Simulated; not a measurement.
# SiNH5 (singlet): B3LYP, r2SCAN0, BHLYP over a scan of the distance N1–H4 along a hydrogen transfer, cc-pVDZ, part 2 of 3

Gaussian basis; cc-pVDZ, all electrons in the functionals. Earlier steps stand in the parts before.

### 11 r2SCAN0, 0.942 Å

in.yaml

```yaml
crystal:
  periodic: [false, false, false]
  atoms:
    - {symbol: N, position_ang: [-2.060729, 0.025300, -0.018825]}
    - {symbol: H, position_ang: [-2.358008, 0.993134, -0.018825]}
    - {symbol: H, position_ang: [-2.358008, -0.376999, 0.861435]}
    - {symbol: H, position_ang: [-1.118729, 0.025300, -0.018825]}
    - {symbol: Si, position_ang: [1.113271, 0.025300, -0.018825]}
    - {symbol: H, position_ang: [1.725452, -0.848984, 1.071187]}
    - {symbol: H, position_ang: [1.725452, -0.848984, -1.108837]}
basis:
  gaussian: {orbitals: cc-pVDZ}
magnetization: {spin_polarized: true, initial_magnetization: 0}
hamiltonian: {xc: {name: r2SCAN0}}
```

On the command line:

```
dft run in.yaml --threads 1 --pin off --events-out ev --progress --plain --max-ram 2393MiB
```

What it wrote (excerpt; [...] marks lines left out):

```text
Functional definition: r2SCAN0
  name "r2SCAN0"
  cite "Bursch, Neugebauer, Ehlert & Grimme, J. Chem. Phys. 156, 134105 (2022) doi:10.1063/5.0086040"
  cite "Furness, Kaplan, Ning, Perdew & Sun, J. Phys. Chem. Lett. 11, 8208 (2020) doi:10.1021/acs.jpclett.0c02405"
  cite "Furness, Kaplan, Ning, Perdew & Sun, J. Phys. Chem. Lett. 11, 9248 (2020) doi:10.1021/acs.jpclett.0c03077"
  parent r2scan
[...]
534 factors; integrals over basis functions are off by at most 1.3e-3 eV
[...]
mean field -9444.25331814 eV, -347.0699078968 hartree, gradient 1.1e-5 eV, S^2 0.176941; 3 other end points of the search recorded, 0 dependent functions left out
reference -9444.25332656 eV, -347.0699082063 hartree; 13, 13 occupied and 44, 44 virtual orbitals, 534 factors
Total energy: -9444.25332656 eV, -347.0699082063 hartree
```

Run time: 3.9 s. Hardware: 1 thread of Intel Xeon 6975P-C, shared host.

From the report: ⟨S²⟩ of the determinant 0.177 (pure singlet: 0.00).

### 12 r2SCAN0, 1.012 Å

in.yaml

```yaml
crystal:
  periodic: [false, false, false]
  atoms:
    - {symbol: N, position_ang: [-2.062236, 0.025300, -0.018825]}
    - {symbol: H, position_ang: [-2.359515, 0.993134, -0.018825]}
    - {symbol: H, position_ang: [-2.359515, -0.376999, 0.861435]}
    - {symbol: H, position_ang: [-1.049775, 0.025300, -0.018825]}
    - {symbol: Si, position_ang: [1.111764, 0.025300, -0.018825]}
    - {symbol: H, position_ang: [1.723945, -0.848984, 1.071187]}
    - {symbol: H, position_ang: [1.723945, -0.848984, -1.108837]}
basis:
  gaussian: {orbitals: cc-pVDZ}
magnetization: {spin_polarized: true, initial_magnetization: 0}
hamiltonian: {xc: {name: r2SCAN0}}
```

Same command.

What it wrote (excerpt; [...] marks lines left out):

```text
Functional definition: r2SCAN0
  name "r2SCAN0"
  cite "Bursch, Neugebauer, Ehlert & Grimme, J. Chem. Phys. 156, 134105 (2022) doi:10.1063/5.0086040"
  cite "Furness, Kaplan, Ning, Perdew & Sun, J. Phys. Chem. Lett. 11, 8208 (2020) doi:10.1021/acs.jpclett.0c02405"
  cite "Furness, Kaplan, Ning, Perdew & Sun, J. Phys. Chem. Lett. 11, 9248 (2020) doi:10.1021/acs.jpclett.0c03077"
  parent r2scan
[...]
535 factors; integrals over basis functions are off by at most 1.3e-3 eV
[...]
mean field -9444.39209569 eV, -347.0750078778 hartree, gradient 9.6e-6 eV, S^2 0.177729; 3 other end points of the search recorded, 0 dependent functions left out
reference -9444.39210411 eV, -347.0750081872 hartree; 13, 13 occupied and 44, 44 virtual orbitals, 535 factors
Total energy: -9444.39210411 eV, -347.0750081872 hartree
```

It took 4 s on 1 thread of Intel Xeon 6975P-C, shared host.

From the report: ⟨S²⟩ of the determinant 0.178 (pure singlet: 0.00).

### 13 r2SCAN0, 1.116 Å

in.yaml

```yaml
crystal:
  periodic: [false, false, false]
  atoms:
    - {symbol: N, position_ang: [-2.064450, 0.025300, -0.018825]}
    - {symbol: H, position_ang: [-2.361730, 0.993134, -0.018825]}
    - {symbol: H, position_ang: [-2.361729, -0.376999, 0.861435]}
    - {symbol: H, position_ang: [-0.948450, 0.025300, -0.018825]}
    - {symbol: Si, position_ang: [1.109550, 0.025300, -0.018825]}
    - {symbol: H, position_ang: [1.721730, -0.848984, 1.071187]}
    - {symbol: H, position_ang: [1.721730, -0.848984, -1.108837]}
basis:
  gaussian: {orbitals: cc-pVDZ}
magnetization: {spin_polarized: true, initial_magnetization: 0}
hamiltonian: {xc: {name: r2SCAN0}}
```

The command is unchanged.

What it wrote (excerpt; [...] marks lines left out):

```text
Functional definition: r2SCAN0
  name "r2SCAN0"
  cite "Bursch, Neugebauer, Ehlert & Grimme, J. Chem. Phys. 156, 134105 (2022) doi:10.1063/5.0086040"
  cite "Furness, Kaplan, Ning, Perdew & Sun, J. Phys. Chem. Lett. 11, 8208 (2020) doi:10.1021/acs.jpclett.0c02405"
  cite "Furness, Kaplan, Ning, Perdew & Sun, J. Phys. Chem. Lett. 11, 9248 (2020) doi:10.1021/acs.jpclett.0c03077"
  parent r2scan
[...]
536 factors; integrals over basis functions are off by at most 1.3e-3 eV
[...]
mean field -9444.22394314 eV, -347.0688283854 hartree, gradient 2.7e-5 eV, S^2 0.196262; 3 other end points of the search recorded, 0 dependent functions left out
reference -9444.22395156 eV, -347.0688286951 hartree; 13, 13 occupied and 44, 44 virtual orbitals, 536 factors
Total energy: -9444.22395156 eV, -347.0688286951 hartree
```

It took 4.4 s on 1 thread of Intel Xeon 6975P-C, shared host.

From the report: ⟨S²⟩ of the determinant 0.196 (pure singlet: 0.00).

From 1.012 Å: +0.168 eV.

### 14 r2SCAN0, 1.219 Å

in.yaml

```yaml
crystal:
  periodic: [false, false, false]
  atoms:
    - {symbol: N, position_ang: [-2.066653, 0.025300, -0.018825]}
    - {symbol: H, position_ang: [-2.363932, 0.993134, -0.018825]}
    - {symbol: H, position_ang: [-2.363932, -0.376999, 0.861435]}
    - {symbol: H, position_ang: [-0.847653, 0.025300, -0.018825]}
    - {symbol: Si, position_ang: [1.107347, 0.025300, -0.018825]}
    - {symbol: H, position_ang: [1.719528, -0.848984, 1.071187]}
    - {symbol: H, position_ang: [1.719528, -0.848984, -1.108837]}
basis:
  gaussian: {orbitals: cc-pVDZ}
magnetization: {spin_polarized: true, initial_magnetization: 0}
hamiltonian: {xc: {name: r2SCAN0}}
```

Same command.

What it wrote (excerpt; [...] marks lines left out):

```text
Functional definition: r2SCAN0
  name "r2SCAN0"
  cite "Bursch, Neugebauer, Ehlert & Grimme, J. Chem. Phys. 156, 134105 (2022) doi:10.1063/5.0086040"
  cite "Furness, Kaplan, Ning, Perdew & Sun, J. Phys. Chem. Lett. 11, 8208 (2020) doi:10.1021/acs.jpclett.0c02405"
  cite "Furness, Kaplan, Ning, Perdew & Sun, J. Phys. Chem. Lett. 11, 9248 (2020) doi:10.1021/acs.jpclett.0c03077"
  parent r2scan
[...]
537 factors; integrals over basis functions are off by at most 1.3e-3 eV
[...]
mean field -9443.85097913 eV, -347.0551222109 hartree, gradient 2.7e-5 eV, S^2 0.271311; 3 other end points of the search recorded, 0 dependent functions left out
reference -9443.85098758 eV, -347.0551225214 hartree; 13, 13 occupied and 44, 44 virtual orbitals, 537 factors
Total energy: -9443.85098758 eV, -347.0551225214 hartree
```

Wall time 3.9 s (1 thread of Intel Xeon 6975P-C, shared host).

From the report: ⟨S²⟩ of the determinant 0.271 (pure singlet: 0.00).

From 1.012 Å: +0.541 eV.

### 15 r2SCAN0, 1.322 Å

in.yaml

```yaml
crystal:
  periodic: [false, false, false]
  atoms:
    - {symbol: N, position_ang: [-2.068855, 0.025300, -0.018825]}
    - {symbol: H, position_ang: [-2.366135, 0.993134, -0.018825]}
    - {symbol: H, position_ang: [-2.366134, -0.376999, 0.861435]}
    - {symbol: H, position_ang: [-0.746855, 0.025300, -0.018825]}
    - {symbol: Si, position_ang: [1.105145, 0.025300, -0.018825]}
    - {symbol: H, position_ang: [1.717325, -0.848984, 1.071187]}
    - {symbol: H, position_ang: [1.717325, -0.848984, -1.108837]}
basis:
  gaussian: {orbitals: cc-pVDZ}
magnetization: {spin_polarized: true, initial_magnetization: 0}
hamiltonian: {xc: {name: r2SCAN0}}
```

Same command.

What it wrote (excerpt; [...] marks lines left out):

```text
Functional definition: r2SCAN0
  name "r2SCAN0"
  cite "Bursch, Neugebauer, Ehlert & Grimme, J. Chem. Phys. 156, 134105 (2022) doi:10.1063/5.0086040"
  cite "Furness, Kaplan, Ning, Perdew & Sun, J. Phys. Chem. Lett. 11, 8208 (2020) doi:10.1021/acs.jpclett.0c02405"
  cite "Furness, Kaplan, Ning, Perdew & Sun, J. Phys. Chem. Lett. 11, 9248 (2020) doi:10.1021/acs.jpclett.0c03077"
  parent r2scan
[...]
537 factors; integrals over basis functions are off by at most 1.4e-3 eV
[...]
mean field -9443.45492698 eV, -347.0405675629 hartree, gradient 2.8e-5 eV, S^2 0.444294; 3 other end points of the search recorded, 0 dependent functions left out
reference -9443.45493547 eV, -347.0405678749 hartree; 13, 13 occupied and 44, 44 virtual orbitals, 537 factors
Total energy: -9443.45493547 eV, -347.0405678749 hartree
```

It took 3.2 s on 1 thread of Intel Xeon 6975P-C, shared host.

From the report: ⟨S²⟩ of the determinant 0.444 (pure singlet: 0.00).

From 1.012 Å: +0.937 eV.

### 16 r2SCAN0, 1.425 Å

in.yaml

```yaml
crystal:
  periodic: [false, false, false]
  atoms:
    - {symbol: N, position_ang: [-2.071058, 0.025300, -0.018825]}
    - {symbol: H, position_ang: [-2.368338, 0.993134, -0.018825]}
    - {symbol: H, position_ang: [-2.368337, -0.376999, 0.861435]}
    - {symbol: H, position_ang: [-0.646058, 0.025300, -0.018825]}
    - {symbol: Si, position_ang: [1.102942, 0.025300, -0.018825]}
    - {symbol: H, position_ang: [1.715122, -0.848984, 1.071187]}
    - {symbol: H, position_ang: [1.715122, -0.848984, -1.108837]}
basis:
  gaussian: {orbitals: cc-pVDZ}
magnetization: {spin_polarized: true, initial_magnetization: 0}
hamiltonian: {xc: {name: r2SCAN0}}
```

Same command.

What it wrote (excerpt; [...] marks lines left out):

```text
Functional definition: r2SCAN0
  name "r2SCAN0"
  cite "Bursch, Neugebauer, Ehlert & Grimme, J. Chem. Phys. 156, 134105 (2022) doi:10.1063/5.0086040"
  cite "Furness, Kaplan, Ning, Perdew & Sun, J. Phys. Chem. Lett. 11, 8208 (2020) doi:10.1021/acs.jpclett.0c02405"
  cite "Furness, Kaplan, Ning, Perdew & Sun, J. Phys. Chem. Lett. 11, 9248 (2020) doi:10.1021/acs.jpclett.0c03077"
  parent r2scan
[...]
536 factors; integrals over basis functions are off by at most 1.4e-3 eV
[...]
mean field -9443.17584444 eV, -347.0303114688 hartree, gradient 1.5e-5 eV, S^2 0.660679; 3 other end points of the search recorded, 0 dependent functions left out
reference -9443.17585296 eV, -347.0303117819 hartree; 13, 13 occupied and 44, 44 virtual orbitals, 536 factors
Total energy: -9443.17585296 eV, -347.0303117819 hartree
```

Wall time 4.3 s (1 thread of Intel Xeon 6975P-C, shared host).

From the report: ⟨S²⟩ of the determinant 0.661 (pure singlet: 0.00). The determinant is far from a pure spin state, so its energy mixes those of several spin states (harmless only where they are near-degenerate, as at dissociation).

From 1.012 Å: +1.216 eV.

### 17 r2SCAN0, 1.528 Å

in.yaml

```yaml
crystal:
  periodic: [false, false, false]
  atoms:
    - {symbol: N, position_ang: [-2.073261, 0.025300, -0.018825]}
    - {symbol: H, position_ang: [-2.370540, 0.993134, -0.018825]}
    - {symbol: H, position_ang: [-2.370540, -0.376999, 0.861435]}
    - {symbol: H, position_ang: [-0.545261, 0.025300, -0.018825]}
    - {symbol: Si, position_ang: [1.100739, 0.025300, -0.018825]}
    - {symbol: H, position_ang: [1.712920, -0.848984, 1.071187]}
    - {symbol: H, position_ang: [1.712920, -0.848984, -1.108837]}
basis:
  gaussian: {orbitals: cc-pVDZ}
magnetization: {spin_polarized: true, initial_magnetization: 0}
hamiltonian: {xc: {name: r2SCAN0}}
```

The command is unchanged.

What it wrote (excerpt; [...] marks lines left out):

```text
Functional definition: r2SCAN0
  name "r2SCAN0"
  cite "Bursch, Neugebauer, Ehlert & Grimme, J. Chem. Phys. 156, 134105 (2022) doi:10.1063/5.0086040"
  cite "Furness, Kaplan, Ning, Perdew & Sun, J. Phys. Chem. Lett. 11, 8208 (2020) doi:10.1021/acs.jpclett.0c02405"
  cite "Furness, Kaplan, Ning, Perdew & Sun, J. Phys. Chem. Lett. 11, 9248 (2020) doi:10.1021/acs.jpclett.0c03077"
  parent r2scan
[...]
538 factors; integrals over basis functions are off by at most 1.4e-3 eV
[...]
mean field -9443.05221809 eV, -347.0257682843 hartree, gradient 1.4e-5 eV, S^2 0.814489; 3 other end points of the search recorded, 0 dependent functions left out
reference -9443.05222664 eV, -347.0257685984 hartree; 13, 13 occupied and 44, 44 virtual orbitals, 538 factors
Total energy: -9443.05222664 eV, -347.0257685984 hartree
```

It took 4.1 s on 1 thread of Intel Xeon 6975P-C, shared host.

From the report: ⟨S²⟩ of the determinant 0.814 (pure singlet: 0.00). The determinant is far from a pure spin state, so its energy mixes those of several spin states (harmless only where they are near-degenerate, as at dissociation).

From 1.012 Å: +1.340 eV.

### 18 r2SCAN0, 1.631 Å

in.yaml

```yaml
crystal:
  periodic: [false, false, false]
  atoms:
    - {symbol: N, position_ang: [-2.075463, 0.025300, -0.018825]}
    - {symbol: H, position_ang: [-2.372743, 0.993134, -0.018825]}
    - {symbol: H, position_ang: [-2.372742, -0.376999, 0.861435]}
    - {symbol: H, position_ang: [-0.444463, 0.025300, -0.018825]}
    - {symbol: Si, position_ang: [1.098537, 0.025300, -0.018825]}
    - {symbol: H, position_ang: [1.710717, -0.848984, 1.071187]}
    - {symbol: H, position_ang: [1.710717, -0.848984, -1.108837]}
basis:
  gaussian: {orbitals: cc-pVDZ}
magnetization: {spin_polarized: true, initial_magnetization: 0}
hamiltonian: {xc: {name: r2SCAN0}}
```

Same command.

What it wrote (excerpt; [...] marks lines left out):

```text
Functional definition: r2SCAN0
  name "r2SCAN0"
  cite "Bursch, Neugebauer, Ehlert & Grimme, J. Chem. Phys. 156, 134105 (2022) doi:10.1063/5.0086040"
  cite "Furness, Kaplan, Ning, Perdew & Sun, J. Phys. Chem. Lett. 11, 8208 (2020) doi:10.1021/acs.jpclett.0c02405"
  cite "Furness, Kaplan, Ning, Perdew & Sun, J. Phys. Chem. Lett. 11, 9248 (2020) doi:10.1021/acs.jpclett.0c03077"
  parent r2scan
[...]
537 factors; integrals over basis functions are off by at most 1.3e-3 eV
[...]
mean field -9443.00420902 eV, -347.0240039832 hartree, gradient 2.2e-5 eV, S^2 0.899924; 3 other end points of the search recorded, 0 dependent functions left out
reference -9443.00421759 eV, -347.0240042984 hartree; 13, 13 occupied and 44, 44 virtual orbitals, 537 factors
Total energy: -9443.00421759 eV, -347.0240042984 hartree
```

Wall time 4.2 s (1 thread of Intel Xeon 6975P-C, shared host).

From the report: ⟨S²⟩ of the determinant 0.900 (pure singlet: 0.00). The determinant is far from a pure spin state, so its energy mixes those of several spin states (harmless only where they are near-degenerate, as at dissociation).

From 1.012 Å: +1.388 eV.

### 19 r2SCAN0, 1.734 Å

in.yaml

```yaml
crystal:
  periodic: [false, false, false]
  atoms:
    - {symbol: N, position_ang: [-2.077666, 0.025300, -0.018825]}
    - {symbol: H, position_ang: [-2.374946, 0.993134, -0.018825]}
    - {symbol: H, position_ang: [-2.374945, -0.376999, 0.861435]}
    - {symbol: H, position_ang: [-0.343666, 0.025300, -0.018825]}
    - {symbol: Si, position_ang: [1.096334, 0.025300, -0.018825]}
    - {symbol: H, position_ang: [1.708514, -0.848984, 1.071187]}
    - {symbol: H, position_ang: [1.708514, -0.848984, -1.108837]}
basis:
  gaussian: {orbitals: cc-pVDZ}
magnetization: {spin_polarized: true, initial_magnetization: 0}
hamiltonian: {xc: {name: r2SCAN0}}
```

Same command.

What it wrote (excerpt; [...] marks lines left out):

```text
Functional definition: r2SCAN0
  name "r2SCAN0"
  cite "Bursch, Neugebauer, Ehlert & Grimme, J. Chem. Phys. 156, 134105 (2022) doi:10.1063/5.0086040"
  cite "Furness, Kaplan, Ning, Perdew & Sun, J. Phys. Chem. Lett. 11, 8208 (2020) doi:10.1021/acs.jpclett.0c02405"
  cite "Furness, Kaplan, Ning, Perdew & Sun, J. Phys. Chem. Lett. 11, 9248 (2020) doi:10.1021/acs.jpclett.0c03077"
  parent r2scan
[...]
534 factors; integrals over basis functions are off by at most 1.5e-3 eV
[...]
mean field -9442.91143613 eV, -347.0205946424 hartree, gradient 8.9e-5 eV, S^2 0.946028; 3 other end points of the search recorded, 0 dependent functions left out
reference -9442.91144473 eV, -347.0205949586 hartree; 13, 13 occupied and 44, 44 virtual orbitals, 534 factors
Total energy: -9442.91144473 eV, -347.0205949586 hartree
```

Wall time 4 s (1 thread of Intel Xeon 6975P-C, shared host).

From the report: ⟨S²⟩ of the determinant 0.946 (pure singlet: 0.00). The determinant is far from a pure spin state, so its energy mixes those of several spin states (harmless only where they are near-degenerate, as at dissociation).

From 1.012 Å: +1.481 eV.

(Continued in part 3 of 3.)
